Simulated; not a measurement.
In plane-wave PAW HSE06, Ga2O3 in the monoclinic phase (C2/m; Pearson symbol mS20) relaxes to a = 12.278 Å, b = 3.042 Å, c = 5.808 Å, β = 103.8°. Ga on 4i has 4 nearest neighbours from 1.83 Å (tetrahedral); Ga on 4i has 6 nearest neighbours from 1.94 Å (octahedral).

The Kohn–Sham gap is 4.17 eV (smallest direct gap 4.18 eV).

An equation-of-state fit gives a bulk modulus of 180 GPa.

Measured, for comparison: gap (eV) 4.85 [ARPES, indirect, as cited; room temperature; as given in Kelsey A. Mengle, Guangsha Shi, Dylan Bayerl et al., Applied Physics Letters (2016), arXiv:1902.02681] against 4.17 (no spin–orbit coupling). The calculation is for a static lattice.

The HSE06 relaxation kept the symmetry of its start. The hybrid was solved on a coarse mesh, the path and, where they were found, the r²SCAN edge points; its band edges are the extreme levels among these. Spin–orbit coupling is left out wherever it is not named.

Potentials: the later of the program's two PAW sets.
